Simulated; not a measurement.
**CaCl2 (Pnnm, No. 58)**

Method: G0W0@PBEsol+SOC (hard PAW, contour deformation, complete-basis limit, spin–orbit shift from PBEsol).

Numerical settings: largest k mesh 4×2×4 (not extrapolated in the mesh).

Cell (measured lattice):

```cif
data_Ca2Cl4
_chemical_formula_sum 'Ca2 Cl4'
_space_group_name_H-M_alt 'Pnnm'
_space_group_IT_number 58
_space_group_name_Hall '-P 2 2n'
_cell_length_a 6.24000
_cell_length_b 6.43000
_cell_length_c 4.20000
_cell_angle_alpha 90.000
_cell_angle_beta 90.000
_cell_angle_gamma 90.000
loop_
_atom_site_label
_atom_site_type_symbol
_atom_site_symmetry_multiplicity
_atom_site_Wyckoff_symbol
_atom_site_fract_x
_atom_site_fract_y
_atom_site_fract_z
_atom_site_occupancy
Ca1 Ca 2 a 0.00000 0.00000 0.00000 1
Cl1 Cl 4 g 0.27500 0.32500 0.00000 1
```

For CaCl2 (Pnnm, No. 58), the band gap is 8.27 eV.

Measured, for comparison: band gap 6.9 eV (temperature not stated, no zero-point or thermal correction; as tabulated in Aguado et al. (1999), arXiv:cond-mat/9901145). Computed (rounded) less measured: band gap +1.37 eV.

Note: spin–orbit coupling enters as the shift of the gap found with a semilocal functional; cell and atoms aren't relaxed at this level.

Cost on a shared machine: very roughly 100 core-minutes.
